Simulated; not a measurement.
A calculation on 2H MoTe₂ returned lattice constant a 3.542 Å, lattice parameter c 14.176 Å, equilibrium volume per atom 25.67 Å³/atom.

For reference: lattice constant a 3.518 Å (measured, 300 K, not corrected to a static lattice; as tabulated in arXiv:1605.07067); lattice parameter c 13.974 Å (measured, 300 K, not corrected to a static lattice; as tabulated in arXiv:1605.07067).

Problem. Which level of theory produced these numbers?
(A) PBEsol
(B) r²SCAN+rVV10
(C) PBE+SOC
(D) PBE-D4

Solution. B, r²SCAN+rVV10

The others give: PBEsol 3.494 Å, 14.004 Å, 24.68 Å³/atom; PBE-D4 3.501 Å, 13.730 Å, 24.29 Å³/atom; PBE+SOC 3.558 Å, 15.225 Å, 27.82 Å³/atom.

Unless a cell is named, each level is at its own relaxed cell (PBE+SOC 27.82, PBE-D4 24.29, PBEsol 24.68, r²SCAN+rVV10 25.67 Å³/atom).

Caveats: for a layered or molecular solid the relaxed cell lies over 5 % above the published volume, where the minimum can be shallow (PBE+SOC); the cell comes from a level without a dispersion term, which matters for the spacing of layers, chains or molecules (PBEsol, PBE+SOC). The program's density-functional and Hartree–Fock values are scalar-relativistic unless marked +SOC, with PAW data made under PBE.
